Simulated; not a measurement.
**MgF+ (singlet): PBE0, B3LYP over a scan of the distance F1–Mg2, cc-pVDZ**

How well do these functionals follow the top wave-function level for MgF+ (singlet) over a scan of the distance F1–Mg2?

Program: an electronic-structure code, Gaussian basis. Level of theory: cc-pVDZ, all electrons in the functionals. These are calculated values, not measurements.

Plan: PBE0, B3LYP, at 1.384 Å; 1.537 Å; 1.700 Å; 1.896 Å; 2.111 Å; 2.330 Å; 2.787 Å; 3.118 Å; 3.745 Å; 4.595 Å; 5.635 Å.

41 further runs of the same task are left out: 22 for a known fault of the program, 15 that didn't finish, 4 set aside as unsound or not needed. Runs told in other sessions of the task aren't counted.

## Step 1: The system

The geometry derives from a PBE0/def2-TZVP stationary point (not a proven minimum). One bond is set to the value named and the two fragments are kept rigid.

2 atoms, charge 1, spin multiplicity 1.

Atoms are counted from 1 here; the program's logs count them from 0.

Bond lengths: F1–Mg2 1.700 Å.

No dispersion term is added. B3LYP takes the VWN-RPA correlation.

The geometry shown and the zero of energy belong to the point 1.700 Å. The yardstick, RCCSDTQ, and other wave-function levels (R restricted, U unrestricted, valence and pair active spaces) come from earlier runs.

## Step 2: PBE0, 1.384 Å

in.yaml

```yaml
crystal:
  periodic: [false, false, false]
  atoms:
    - {symbol: F, position_ang: [0.000000, 0.000000, 0.000000]}
    - {symbol: Mg, position_ang: [0.000000, 0.000000, 1.384000]}
basis:
  gaussian: {orbitals: cc-pVDZ}
total_charge: 1
hamiltonian: {xc: {name: PBE0}}
output: {forces: true, orbitals: {seedname: orbitals}}
```

Started as:

```
dft run in.yaml --threads 1 --pin off --events-out ev --progress --plain --max-ram 2393MiB
```

The program printed:

```text
Functional definition: PBE0
  name "PBE0"
  cite "Adamo & Barone, J. Chem. Phys. 110, 6158 (1999) doi:10.1063/1.478522"
  cite "Perdew, Burke & Ernzerhof, Phys. Rev. Lett. 77, 3865 (1996) doi:10.1103/PhysRevLett.77.3865"
  parent pbe
  parameter a = 0.25
  parameter kappa = 0.804
  parameter beta = 0.06672455060314922
  exchange = (1 - a)*pbe_x(kappa = kappa, mu = beta*pi^2/3) + a*exact_x
  correlation = pbe_c(beta = beta)
296 factors; integrals over basis functions are off by at most 6.7e-4 eV
mean field evaluation 1: about -8129.1900 eV, gradient 1.0e2 eV
mean field evaluation 2: about -7956.2012 eV, gradient 2.5e2 eV
mean field evaluation 4: about -8146.0315 eV, gradient 1.7e0 eV
mean field evaluation 8: about -8146.0451 eV, gradient 1.1e-1 eV
mean field -8146.04516563 eV, -299.3616382491 hartree, gradient 5.0e-5 eV, S^2 0.000000; 0 other end points of the search recorded, 0 dependent functions left out
the calculation of the forces begins
reference -8146.04520515 eV, -299.3616397016 hartree; 10, 10 occupied and 22, 22 virtual orbitals, 296 factors
Total energy: -8146.04520515 eV, -299.3616397016 hartree
Atom 0 at     0.000000     0.000000     0.000000 Å, force     0.000000    -0.000000   -22.116140 eV/Å
Atom 1 at     0.000000     0.000000     1.384000 Å, force    -0.000000     0.000000    22.116140 eV/Å
Dipole moment:    -0.000000     0.000000     1.637818 e Å
```

Wall time 0.54 s (1 thread of AMD EPYC 7B13, shared host).

## Step 3: PBE0, 1.537 Å

Edit in.yaml of step 2 so:

```diff
@@ -4,3 +4,3 @@
     - {symbol: F, position_ang: [0.000000, 0.000000, 0.000000]}
-    - {symbol: Mg, position_ang: [0.000000, 0.000000, 1.384000]}
+    - {symbol: Mg, position_ang: [0.000000, 0.000000, 1.537000]}
 basis:
```

Launched as before.

The program printed, cut to the lines that bear on the results:

```text
Functional definition: PBE0
  name "PBE0"
  cite "Adamo & Barone, J. Chem. Phys. 110, 6158 (1999) doi:10.1063/1.478522"
  cite "Perdew, Burke & Ernzerhof, Phys. Rev. Lett. 77, 3865 (1996) doi:10.1103/PhysRevLett.77.3865"
  parent pbe
[...]
294 factors; integrals over basis functions are off by at most 8.1e-4 eV
[...]
mean field -8148.17143655 eV, -299.4397772641 hartree, gradient 5.4e-6 eV, S^2 0.000000; 0 other end points of the search recorded, 0 dependent functions left out
[...]
reference -8148.17147857 eV, -299.4397788085 hartree; 10, 10 occupied and 22, 22 virtual orbitals, 294 factors
Total energy: -8148.17147857 eV, -299.4397788085 hartree
Atom 0 at     0.000000     0.000000     0.000000 Å, force    -0.000000     0.000000    -7.534647 eV/Å
Atom 1 at     0.000000     0.000000     1.537000 Å, force     0.000000    -0.000000     7.534647 eV/Å
Dipole moment:    -0.000000     0.000000     1.762577 e Å
```

It took 0.46 s on 1 thread of AMD EPYC 7B13, shared host.

## Step 4: PBE0, 1.700 Å

Edit in.yaml of step 3 so:

```diff
@@ -4,3 +4,3 @@
     - {symbol: F, position_ang: [0.000000, 0.000000, 0.000000]}
-    - {symbol: Mg, position_ang: [0.000000, 0.000000, 1.537000]}
+    - {symbol: Mg, position_ang: [0.000000, 0.000000, 1.699800]}
 basis:
```

Same command.

The program printed, cut to the lines that bear on the results:

```text
Functional definition: PBE0
  name "PBE0"
  cite "Adamo & Barone, J. Chem. Phys. 110, 6158 (1999) doi:10.1063/1.478522"
  cite "Perdew, Burke & Ernzerhof, Phys. Rev. Lett. 77, 3865 (1996) doi:10.1103/PhysRevLett.77.3865"
  parent pbe
[...]
293 factors; integrals over basis functions are off by at most 9.1e-4 eV
[...]
mean field -8148.74958088 eV, -299.4610236765 hartree, gradient 3.0e-5 eV, S^2 0.000000; 0 other end points of the search recorded, 0 dependent functions left out
[...]
reference -8148.74962143 eV, -299.4610251669 hartree; 10, 10 occupied and 22, 22 virtual orbitals, 293 factors
Total energy: -8148.74962143 eV, -299.4610251669 hartree
Atom 0 at     0.000000     0.000000     0.000000 Å, force    -0.000000     0.000000    -0.511088 eV/Å
Atom 1 at     0.000000     0.000000     1.699800 Å, force     0.000000    -0.000000     0.511088 eV/Å
Dipole moment:    -0.000000     0.000000     1.886275 e Å
```

Run time: 0.45 s. Hardware: 1 thread of AMD EPYC 7B13, shared host.

## Step 5: PBE0, 1.896 Å

in.yaml

```yaml
crystal:
  periodic: [false, false, false]
  atoms:
    - {symbol: F, position_ang: [0.000000, 0.000000, 0.000000]}
    - {symbol: Mg, position_ang: [0.000000, 0.000000, 1.896000]}
basis:
  gaussian: {orbitals: cc-pVDZ}
total_charge: 1
hamiltonian: {xc: {name: PBE0}}
output: {orbitals: {seedname: orbitals}}
```

Same command.

The program printed:

```text
Functional definition: PBE0
  name "PBE0"
  cite "Adamo & Barone, J. Chem. Phys. 110, 6158 (1999) doi:10.1063/1.478522"
  cite "Perdew, Burke & Ernzerhof, Phys. Rev. Lett. 77, 3865 (1996) doi:10.1103/PhysRevLett.77.3865"
  parent pbe
  parameter a = 0.25
  parameter kappa = 0.804
  parameter beta = 0.06672455060314922
  exchange = (1 - a)*pbe_x(kappa = kappa, mu = beta*pi^2/3) + a*exact_x
  correlation = pbe_c(beta = beta)
292 factors; integrals over basis functions are off by at most 9.2e-4 eV
mean field evaluation 1: about -8130.9036 eV, gradient 1.0e2 eV
mean field evaluation 2: about -7853.0389 eV, gradient 2.1e2 eV
mean field evaluation 4: about -8148.4269 eV, gradient 2.6e0 eV
mean field evaluation 8: about -8148.4506 eV, gradient 2.3e-1 eV
mean field -8148.45065052 eV, -299.4500381884 hartree, gradient 2.6e-5 eV, S^2 0.000000; 0 other end points of the search recorded, 0 dependent functions left out
reference -8148.45068875 eV, -299.4500395934 hartree; 10, 10 occupied and 22, 22 virtual orbitals, 292 factors
Total energy: -8148.45068875 eV, -299.4500395934 hartree
```

It took 0.36 s on 1 thread of AMD EPYC 7B13, shared host.

From 1.700 Å: +28.8 kJ/mol.

## Step 6: PBE0, 2.111 Å

in.yaml

```yaml
crystal:
  periodic: [false, false, false]
  atoms:
    - {symbol: F, position_ang: [0.000000, 0.000000, 0.000000]}
    - {symbol: Mg, position_ang: [0.000000, 0.000000, 2.111000]}
basis:
  gaussian: {orbitals: cc-pVDZ}
total_charge: 1
hamiltonian: {xc: {name: PBE0}}
output: {forces: true, orbitals: {seedname: orbitals}}
```

The command is unchanged.

The program printed, cut to the lines that bear on the results:

```text
Functional definition: PBE0
  name "PBE0"
  cite "Adamo & Barone, J. Chem. Phys. 110, 6158 (1999) doi:10.1063/1.478522"
  cite "Perdew, Burke & Ernzerhof, Phys. Rev. Lett. 77, 3865 (1996) doi:10.1103/PhysRevLett.77.3865"
  parent pbe
[...]
291 factors; integrals over basis functions are off by at most 8.8e-4 eV
[...]
mean field -8147.65028709 eV, -299.4206253747 hartree, gradient 1.9e-5 eV, S^2 0.000000; 0 other end points of the search recorded, 0 dependent functions left out
[...]
reference -8147.65032373 eV, -299.4206267212 hartree; 10, 10 occupied and 22, 22 virtual orbitals, 291 factors
Total energy: -8147.65032373 eV, -299.4206267212 hartree
Atom 0 at     0.000000     0.000000     0.000000 Å, force    -0.000000    -0.000000     4.165666 eV/Å
Atom 1 at     0.000000     0.000000     2.111000 Å, force    -0.000000     0.000000    -4.165666 eV/Å
Dipole moment:     0.000000     0.000000     2.156084 e Å
```

Wall time 0.46 s (1 thread of AMD EPYC 7B13, shared host).

From 1.700 Å: +106.1 kJ/mol.

## Step 7: PBE0, 2.330 Å

in.yaml

```yaml
crystal:
  periodic: [false, false, false]
  atoms:
    - {symbol: F, position_ang: [0.000000, 0.000000, 0.000000]}
    - {symbol: Mg, position_ang: [0.000000, 0.000000, 2.330000]}
basis:
  gaussian: {orbitals: cc-pVDZ}
total_charge: 1
magnetization: {spin_polarized: true, initial_magnetization: 0}
hamiltonian: {xc: {name: PBE0}}
output: {orbitals: {seedname: orbitals}}
```

The command is unchanged.

The program printed, cut to the lines that bear on the results:

```text
Functional definition: PBE0
  name "PBE0"
  cite "Adamo & Barone, J. Chem. Phys. 110, 6158 (1999) doi:10.1063/1.478522"
  cite "Perdew, Burke & Ernzerhof, Phys. Rev. Lett. 77, 3865 (1996) doi:10.1103/PhysRevLett.77.3865"
  parent pbe
[...]
291 factors; integrals over basis functions are off by at most 1.3e-3 eV
[...]
mean field -8146.72730005 eV, -299.3867062267 hartree, gradient 1.1e-5 eV, S^2 0.041075; 4 other end points of the search recorded, 0 dependent functions left out
reference -8146.72733533 eV, -299.3867075234 hartree; 10, 10 occupied and 22, 22 virtual orbitals, 291 factors
Total energy: -8146.72733533 eV, -299.3867075234 hartree
```

Wall time 1.7 s (1 thread of AMD EPYC 7B13, shared host).

From the report: ⟨S²⟩ of the determinant 0.041 (pure singlet: 0.00).

From 1.700 Å: +195.1 kJ/mol.

## Step 8: PBE0, 2.787 Å

in.yaml

```yaml
crystal:
  periodic: [false, false, false]
  atoms:
    - {symbol: F, position_ang: [0.000000, 0.000000, 0.000000]}
    - {symbol: Mg, position_ang: [0.000000, 0.000000, 2.787000]}
basis:
  gaussian: {orbitals: cc-pVDZ}
total_charge: 1
magnetization: {spin_polarized: true, initial_magnetization: 0}
hamiltonian: {xc: {name: PBE0}}
output: {forces: true, orbitals: {seedname: orbitals}}
```

Launched as before.

The program printed, cut to the lines that bear on the results:

```text
Functional definition: PBE0
  name "PBE0"
  cite "Adamo & Barone, J. Chem. Phys. 110, 6158 (1999) doi:10.1063/1.478522"
  cite "Perdew, Burke & Ernzerhof, Phys. Rev. Lett. 77, 3865 (1996) doi:10.1103/PhysRevLett.77.3865"
  parent pbe
[...]
291 factors; integrals over basis functions are off by at most 1.2e-3 eV
[...]
mean field -8145.48295038 eV, -299.3409772200 hartree, gradient 7.3e-6 eV, S^2 0.632354; 4 other end points of the search recorded, 0 dependent functions left out
[...]
reference -8145.48298253 eV, -299.3409784014 hartree; 10, 10 occupied and 22, 22 virtual orbitals, 291 factors
Total energy: -8145.48298253 eV, -299.3409784014 hartree
Atom 0 at     0.000000     0.000000     0.000000 Å, force    -0.000000    -0.000000     1.649644 eV/Å
Atom 1 at     0.000000     0.000000     2.787000 Å, force    -0.000000    -0.000000    -1.649644 eV/Å
Dipole moment:     0.000000    -0.000000     1.848946 e Å
```

Wall time 2.5 s (1 thread of AMD EPYC 7B13, shared host).

From the report: ⟨S²⟩ of the determinant 0.632 (pure singlet: 0.00). The determinant of PBE0 (⟨S²⟩ 0.63) is far from a pure spin state, so its energy mixes those of several spin states; that is harmless only where they are near-degenerate.

From 1.700 Å: +315.2 kJ/mol.

## Step 9: PBE0, 3.118 Å

in.yaml

```yaml
crystal:
  periodic: [false, false, false]
  atoms:
    - {symbol: F, position_ang: [0.000000, 0.000000, 0.000000]}
    - {symbol: Mg, position_ang: [0.000000, 0.000000, 3.118000]}
basis:
  gaussian: {orbitals: cc-pVDZ}
total_charge: 1
magnetization: {spin_polarized: true, initial_magnetization: 0}
hamiltonian: {xc: {name: PBE0}}
output: {orbitals: {seedname: orbitals}}
```

The command is unchanged.

The program printed, cut to the lines that bear on the results:

```text
Functional definition: PBE0
  name "PBE0"
  cite "Adamo & Barone, J. Chem. Phys. 110, 6158 (1999) doi:10.1063/1.478522"
  cite "Perdew, Burke & Ernzerhof, Phys. Rev. Lett. 77, 3865 (1996) doi:10.1103/PhysRevLett.77.3865"
  parent pbe
[...]
291 factors; integrals over basis functions are off by at most 1.2e-3 eV
[...]
mean field -8145.10933171 eV, -299.3272469871 hartree, gradient 1.2e-6 eV, S^2 0.872261; 6 other end points of the search recorded, 0 dependent functions left out
reference -8145.10936416 eV, -299.3272481793 hartree; 10, 10 occupied and 22, 22 virtual orbitals, 291 factors
Total energy: -8145.10936416 eV, -299.3272481793 hartree
```

It took 2.6 s on 1 thread of AMD EPYC 7B13, shared host.

From the report: ⟨S²⟩ of the determinant 0.872 (pure singlet: 0.00). The determinant of PBE0 (⟨S²⟩ 0.87) is far from a pure spin state, so its energy mixes those of several spin states; that is harmless only where they are near-degenerate.

From 1.700 Å: +351.2 kJ/mol.

## Step 10: PBE0, 3.745 Å

Edit in.yaml of step 9 so:

```diff
@@ -4,3 +4,3 @@
     - {symbol: F, position_ang: [0.000000, 0.000000, 0.000000]}
-    - {symbol: Mg, position_ang: [0.000000, 0.000000, 3.118000]}
+    - {symbol: Mg, position_ang: [0.000000, 0.000000, 3.745000]}
 basis:
```

The command is unchanged.

The program printed, cut to the lines that bear on the results:

```text
Functional definition: PBE0
  name "PBE0"
  cite "Adamo & Barone, J. Chem. Phys. 110, 6158 (1999) doi:10.1063/1.478522"
  cite "Perdew, Burke & Ernzerhof, Phys. Rev. Lett. 77, 3865 (1996) doi:10.1103/PhysRevLett.77.3865"
  parent pbe
[...]
291 factors; integrals over basis functions are off by at most 6.2e-4 eV
[...]
mean field -8144.96242328 eV, -299.3218482018 hartree, gradient 3.2e-6 eV, S^2 1.001168; 7 other end points of the search recorded, 0 dependent functions left out
reference -8144.96245553 eV, -299.3218493870 hartree; 10, 10 occupied and 22, 22 virtual orbitals, 291 factors
Total energy: -8144.96245553 eV, -299.3218493870 hartree
```

Wall time 3.5 s (1 thread of AMD EPYC 7B13, shared host).

From the report: ⟨S²⟩ of the determinant 1.001 (pure singlet: 0.00). The determinant of PBE0 (⟨S²⟩ 1.00) is far from a pure spin state, so its energy mixes those of several spin states; that is harmless only where they are near-degenerate.

From 1.700 Å: +365.4 kJ/mol.

## Step 11: PBE0, 4.595 Å

Edit in.yaml of step 10 so:

```diff
@@ -4,3 +4,3 @@
     - {symbol: F, position_ang: [0.000000, 0.000000, 0.000000]}
-    - {symbol: Mg, position_ang: [0.000000, 0.000000, 3.745000]}
+    - {symbol: Mg, position_ang: [0.000000, 0.000000, 4.595000]}
 basis:
```

Same command.

The program printed, cut to the lines that bear on the results:

```text
Functional definition: PBE0
  name "PBE0"
  cite "Adamo & Barone, J. Chem. Phys. 110, 6158 (1999) doi:10.1063/1.478522"
  cite "Perdew, Burke & Ernzerhof, Phys. Rev. Lett. 77, 3865 (1996) doi:10.1103/PhysRevLett.77.3865"
  parent pbe
[...]
291 factors; integrals over basis functions are off by at most 7.0e-4 eV
[...]
mean field -8144.91038398 eV, -299.3199357927 hartree, gradient 5.6e-7 eV, S^2 1.001040; 6 other end points of the search recorded, 0 dependent functions left out
reference -8144.91041663 eV, -299.3199369925 hartree; 10, 10 occupied and 22, 22 virtual orbitals, 291 factors
Total energy: -8144.91041663 eV, -299.3199369925 hartree
```

Run time: 3.4 s. Hardware: 1 thread of AMD EPYC 7B13, shared host.

From the report: ⟨S²⟩ of the determinant 1.001 (pure singlet: 0.00). The determinant of PBE0 (⟨S²⟩ 1.00) is far from a pure spin state, so its energy mixes those of several spin states; that is harmless only where they are near-degenerate.

From 1.700 Å: +370.4 kJ/mol.

## Step 12: PBE0, 5.635 Å

Edit in.yaml of step 11 so:

```diff
@@ -4,3 +4,3 @@
     - {symbol: F, position_ang: [0.000000, 0.000000, 0.000000]}
-    - {symbol: Mg, position_ang: [0.000000, 0.000000, 4.595000]}
+    - {symbol: Mg, position_ang: [0.000000, 0.000000, 5.635000]}
 basis:
```

Same command.

The program printed, cut to the lines that bear on the results:

```text
Functional definition: PBE0
  name "PBE0"
  cite "Adamo & Barone, J. Chem. Phys. 110, 6158 (1999) doi:10.1063/1.478522"
  cite "Perdew, Burke & Ernzerhof, Phys. Rev. Lett. 77, 3865 (1996) doi:10.1103/PhysRevLett.77.3865"
  parent pbe
[...]
291 factors; integrals over basis functions are off by at most 2.5e-4 eV
[...]
mean field -8144.87963056 eV, -299.3188056253 hartree, gradient 1.9e-6 eV, S^2 1.000960; 5 other end points of the search recorded, 0 dependent functions left out
reference -8144.87966375 eV, -299.3188068452 hartree; 10, 10 occupied and 22, 22 virtual orbitals, 291 factors
Total energy: -8144.87966375 eV, -299.3188068452 hartree
```

Wall time 4.3 s (1 thread of AMD EPYC 7B13, shared host).

From the report: ⟨S²⟩ of the determinant 1.001 (pure singlet: 0.00). The determinant of PBE0 (⟨S²⟩ 1.00) is far from a pure spin state, so its energy mixes those of several spin states; that is harmless only where they are near-degenerate.

From 1.700 Å: +373.4 kJ/mol.

## Step 13: B3LYP, 1.384 Å

in.yaml

```yaml
crystal:
  periodic: [false, false, false]
  atoms:
    - {symbol: F, position_ang: [0.000000, 0.000000, 0.000000]}
    - {symbol: Mg, position_ang: [0.000000, 0.000000, 1.384000]}
basis:
  gaussian: {orbitals: cc-pVDZ}
total_charge: 1
hamiltonian: {xc: {name: B3LYP}}
```

Launched as before.

The program printed, cut to the lines that bear on the results:

```text
Functional definition: B3LYP
  name "B3LYP"
  cite "Stephens, Devlin, Chabalowski & Frisch, J. Phys. Chem. 98, 11623 (1994) doi:10.1021/j100096a001"
  cite "Becke, Phys. Rev. A 38, 3098 (1988) doi:10.1103/PhysRevA.38.3098"
  cite "Lee, Yang & Parr, Phys. Rev. B 37, 785 (1988) doi:10.1103/PhysRevB.37.785"
  cite "Vosko, Wilk & Nusair, Can. J. Phys. 58, 1200 (1980) doi:10.1139/p80-159"
[...]
296 factors; integrals over basis functions are off by at most 6.7e-4 eV
[...]
mean field -8151.95038866 eV, -299.5786511929 hartree, gradient 8.7e-5 eV, S^2 0.000000; 0 other end points of the search recorded, 0 dependent functions left out
reference -8151.95060313 eV, -299.5786590744 hartree; 10, 10 occupied and 22, 22 virtual orbitals, 296 factors
Total energy: -8151.95060313 eV, -299.5786590744 hartree
```

Run time: 0.42 s. Hardware: 1 thread of AMD EPYC 7B13, shared host.

## Step 14: B3LYP, 1.537 Å

in.yaml

```yaml
crystal:
  periodic: [false, false, false]
  atoms:
    - {symbol: F, position_ang: [0.000000, 0.000000, 0.000000]}
    - {symbol: Mg, position_ang: [0.000000, 0.000000, 1.537000]}
basis:
  gaussian: {orbitals: cc-pVDZ}
total_charge: 1
hamiltonian: {xc: {name: B3LYP}}
```

Same command.

The program printed, cut to the lines that bear on the results:

```text
Functional definition: B3LYP
  name "B3LYP"
  cite "Stephens, Devlin, Chabalowski & Frisch, J. Phys. Chem. 98, 11623 (1994) doi:10.1021/j100096a001"
  cite "Becke, Phys. Rev. A 38, 3098 (1988) doi:10.1103/PhysRevA.38.3098"
  cite "Lee, Yang & Parr, Phys. Rev. B 37, 785 (1988) doi:10.1103/PhysRevB.37.785"
  cite "Vosko, Wilk & Nusair, Can. J. Phys. 58, 1200 (1980) doi:10.1139/p80-159"
[...]
294 factors; integrals over basis functions are off by at most 8.1e-4 eV
[...]
mean field -8154.08601252 eV, -299.6571339222 hartree, gradient 4.8e-6 eV, S^2 0.000000; 0 other end points of the search recorded, 0 dependent functions left out
reference -8154.08623299 eV, -299.6571420241 hartree; 10, 10 occupied and 22, 22 virtual orbitals, 294 factors
Total energy: -8154.08623299 eV, -299.6571420241 hartree
```

Run time: 0.42 s. Hardware: 1 thread of AMD EPYC 7B13, shared host.

## Step 15: B3LYP, 1.700 Å

in.yaml

```yaml
crystal:
  periodic: [false, false, false]
  atoms:
    - {symbol: F, position_ang: [0.000000, 0.000000, 0.000000]}
    - {symbol: Mg, position_ang: [0.000000, 0.000000, 1.699800]}
basis:
  gaussian: {orbitals: cc-pVDZ}
total_charge: 1
hamiltonian: {xc: {name: B3LYP}}
```

Same command.

The program printed, cut to the lines that bear on the results:

```text
Functional definition: B3LYP
  name "B3LYP"
  cite "Stephens, Devlin, Chabalowski & Frisch, J. Phys. Chem. 98, 11623 (1994) doi:10.1021/j100096a001"
  cite "Becke, Phys. Rev. A 38, 3098 (1988) doi:10.1103/PhysRevA.38.3098"
  cite "Lee, Yang & Parr, Phys. Rev. B 37, 785 (1988) doi:10.1103/PhysRevB.37.785"
  cite "Vosko, Wilk & Nusair, Can. J. Phys. 58, 1200 (1980) doi:10.1139/p80-159"
[...]
293 factors; integrals over basis functions are off by at most 9.1e-4 eV
[...]
mean field -8154.67534903 eV, -299.6787916393 hartree, gradient 2.7e-5 eV, S^2 0.000000; 0 other end points of the search recorded, 0 dependent functions left out
reference -8154.67556515 eV, -299.6787995816 hartree; 10, 10 occupied and 22, 22 virtual orbitals, 293 factors
Total energy: -8154.67556515 eV, -299.6787995816 hartree
```

Wall time 0.46 s (1 thread of AMD EPYC 7B13, shared host).

## Step 16: B3LYP, 1.896 Å

in.yaml

```yaml
crystal:
  periodic: [false, false, false]
  atoms:
    - {symbol: F, position_ang: [0.000000, 0.000000, 0.000000]}
    - {symbol: Mg, position_ang: [0.000000, 0.000000, 1.896000]}
basis:
  gaussian: {orbitals: cc-pVDZ}
total_charge: 1
hamiltonian: {xc: {name: B3LYP}}
```

The command is unchanged.

The program printed, cut to the lines that bear on the results:

```text
Functional definition: B3LYP
  name "B3LYP"
  cite "Stephens, Devlin, Chabalowski & Frisch, J. Phys. Chem. 98, 11623 (1994) doi:10.1021/j100096a001"
  cite "Becke, Phys. Rev. A 38, 3098 (1988) doi:10.1103/PhysRevA.38.3098"
  cite "Lee, Yang & Parr, Phys. Rev. B 37, 785 (1988) doi:10.1103/PhysRevB.37.785"
  cite "Vosko, Wilk & Nusair, Can. J. Phys. 58, 1200 (1980) doi:10.1139/p80-159"
[...]
292 factors; integrals over basis functions are off by at most 9.2e-4 eV
[...]
mean field -8154.39119692 eV, -299.6683492418 hartree, gradient 2.0e-5 eV, S^2 0.000000; 0 other end points of the search recorded, 0 dependent functions left out
reference -8154.39140756 eV, -299.6683569829 hartree; 10, 10 occupied and 22, 22 virtual orbitals, 292 factors
Total energy: -8154.39140756 eV, -299.6683569829 hartree
```

Wall time 0.42 s (1 thread of AMD EPYC 7B13, shared host).

From 1.700 Å: +27.4 kJ/mol.

(Part 1 of 2 ends here.)
